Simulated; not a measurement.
# B(H2O)H3 (BH5O): a few steps of dynamics

What does B(H2O)H3 (BH5O) do in its first 8 fs at constant energy, with the temperature set to 1500 K?

Method: revPBE/def2-SVP with D4 dispersion; program: unnamed code, Gaussian basis.

## 1. The relaxed structure

The geometry comes from an earlier relaxation with r2SCAN-D4 in a triple-zeta def2 set; it is a stationary point, not always the lowest conformer.

7 atoms, charge 0, spin multiplicity 1.

Atoms are counted from 1 here; the program's logs count them from 0.

Bond lengths: B1–O2 1.711 Å, B1–H5 1.202 Å, B1–H6 1.209 Å, B1–H7 1.202 Å, O2–H3 0.967 Å, O2–H4 0.967 Å. Angles: O2–B1–H5 101.6°, O2–B1–H6 103.1°, O2–B1–H7 101.6°, H5–B1–H6 115.5°, H5–B1–H7 116.2°, H6–B1–H7 115.5°, B1–O2–H3 107.6°, B1–O2–H4 107.7°, H3–O2–H4 106.7°.

## 2. The run

in.yaml reads:

```yaml
crystal:
  periodic: [false, false, false]
  atoms:
    - {symbol: B, position_ang: [0.065605, -0.109518, -0.711527]}
    - {symbol: O, position_ang: [0.090180, -0.135542, 0.998872]}
    - {symbol: H, position_ang: [-0.826820, -0.132254, 1.305041]}
    - {symbol: H, position_ang: [0.485668, 0.694011, 1.299004]}
    - {symbol: H, position_ang: [1.239143, -0.065833, -0.969201]}
    - {symbol: H, position_ang: [-0.560331, 0.893656, -0.961903]}
    - {symbol: H, position_ang: [-0.493434, -1.144508, -0.960274]}
basis:
  gaussian: {orbitals: def2-SVP}
hamiltonian: {xc: {name: revPBE}, dispersion: d4}
md: {timestep: 0.5 fs, n_steps: 15, ensemble: nve, temperature: 1500, initial_velocities: maxwell_boltzmann, seed: 895}
scf: {omitted_lower_state_checks: [starts]}
```

Command:

```sh
> dft run in.yaml --threads 4 --pin off --events-out ev --progress --plain --max-ram 3916MiB
```

Standard output, cut to the lines that bear on the results:

```text
Functional definition: revPBE
  name "revPBE"
  cite "Zhang & Yang, Phys. Rev. Lett. 80, 890 (1998) doi:10.1103/PhysRevLett.80.890"
  cite "Perdew, Burke & Ernzerhof, Phys. Rev. Lett. 77, 3865 (1996) doi:10.1103/PhysRevLett.77.3865"
[...]
587 factors; their error is unknown
[...]
mean field -2801.05810760 eV, -102.9369868291 hartree, gradient 4.1e-5 eV, S^2 0.000000; 0 other end points of the search recorded, 0 dependent functions left out
[...]
reference -2801.05814329 eV, -102.9369881403 hartree; 9, 9 occupied and 44, 44 virtual orbitals, 587 factors
md step     0: t =     0.00 fs  T =  1500.0 K  F+E_penalty+E_count = -2801.27846328 eV  E_kin = 0.969450 eV  conserved = -2800.30901329 eV  (20 SCF iters)
[...]
md step     4: t =     2.00 fs  T =  1016.3 K  F+E_penalty+E_count = -2800.95882191 eV  E_kin = 0.656832 eV  conserved = -2800.30198956 eV  (24 SCF iters, 3 dispersion substeps)
[...]
md step     8: t =     4.00 fs  T =  1047.0 K  F+E_penalty+E_count = -2800.98432213 eV  E_kin = 0.676660 eV  conserved = -2800.30766202 eV  (26 SCF iters, 3 dispersion substeps)
[...]
md step    12: t =     6.00 fs  T =   584.0 K  F+E_penalty+E_count = -2800.68110743 eV  E_kin = 0.377460 eV  conserved = -2800.30364703 eV  (26 SCF iters, 3 dispersion substeps)
[...]
md step    14: t =     7.00 fs  T =   448.0 K  F+E_penalty+E_count = -2800.59273850 eV  E_kin = 0.289541 eV  conserved = -2800.30319758 eV  (26 SCF iters, 3 dispersion substeps)
[...]
md step    15: t =     7.50 fs  T =   446.5 K  F+E_penalty+E_count = -2800.59234262 eV  E_kin = 0.288573 eV  conserved = -2800.30376948 eV  (10 SCF iters, 3 dispersion substeps)
Total energy: -2800.59237848 eV, -102.9198715996 hartree
Atom 0 at     0.071908    -0.159338    -0.683933 Å, force    -0.038699     1.948479    -0.947848 eV/Å
Atom 1 at     0.108459    -0.122755     0.988614 Å, force    -1.559997     0.693015     1.939732 eV/Å
Atom 2 at    -0.903282    -0.242440     1.102818 Å, force     1.814540     0.074566     0.024757 eV/Å
Atom 3 at     0.216319     0.849667     1.323479 Å, force     0.004481    -2.004327    -1.035079 eV/Å
Atom 4 at     1.229687     0.057004    -1.174079 Å, force    -0.647794    -1.009683     0.565405 eV/Å
Atom 5 at    -0.348451     1.065719    -0.648548 Å, force    -0.576729    -0.863509    -1.060066 eV/Å
Atom 6 at    -0.707763    -1.153551    -1.024115 Å, force     1.004197     1.161458     0.513099 eV/Å
Dipole moment:    -0.246606     0.210765     0.855633 e Å
Checks for a lower state left out: starts
```

It took 4.3 s on 4 threads of Arm Neoverse V1, shared host.

## 3. The trajectory

Step by step, with energies from the first frame:

```tsv
time (fs)	T (K)	potential (meV)	conserved (meV)	B1–H7 (Å)
0.0	1500	0.0	0.00	1.202
0.5	1398	67.1	1.39	1.180
1.0	1244	169.5	4.06	1.162
1.5	1098	266.0	6.50	1.147
2.0	1016	319.6	7.02	1.137
2.5	1010	322.2	5.43	1.134
3.0	1045	297.1	3.12	1.137
3.5	1070	279.5	1.60	1.146
4.0	1047	294.1	1.35	1.160
4.5	967	346.4	2.09	1.179
5.0	846	426.2	3.26	1.201
5.5	709	515.9	4.45	1.224
6.0	584	597.4	5.37	1.248
6.5	493	656.4	5.85	1.270
7.0	448	685.7	5.81	1.291
7.5	447	686.1	5.24	1.308
```

Positions (Å) and forces (eV/Å) at 7.5 fs:

```xyz
7

B     0.072   -0.159   -0.684   -0.039    1.948   -0.948
O     0.108   -0.123    0.989   -1.560    0.693    1.940
H    -0.903   -0.242    1.103    1.815    0.075    0.025
H     0.216    0.850    1.323    0.004   -2.004   -1.035
H     1.230    0.057   -1.174   -0.648   -1.010    0.565
H    -0.348    1.066   -0.649   -0.577   -0.864   -1.060
H    -0.708   -1.154   -1.024    1.004    1.161    0.513
```

## 4. Summary of results

```
                              quantity                           value
                                length              15 steps of 0.5 fs
     temperature, first and last frame                     1500, 447 K
              temperature, second half  mean 693 K, from 447 to 1047 K
                swing of the potential                         686 meV
largest change of the conserved energy                        7.02 meV
                        range of B1–H7                1.134 to 1.308 Å
```

From 1500 K at the start the temperature swings between 447 and 1500 K: with 7 atoms it has no steady value yet; energy flows between kinetic and potential parts, and any thermostat adds or takes heat. The conserved energy moves by 7.02 meV, 1.0 % of the potential's swing, so the step is short enough for this stretch. B1–H7 swings most, by 0.17 Å; no bond breaks. A run of 8 fs gives no averages.
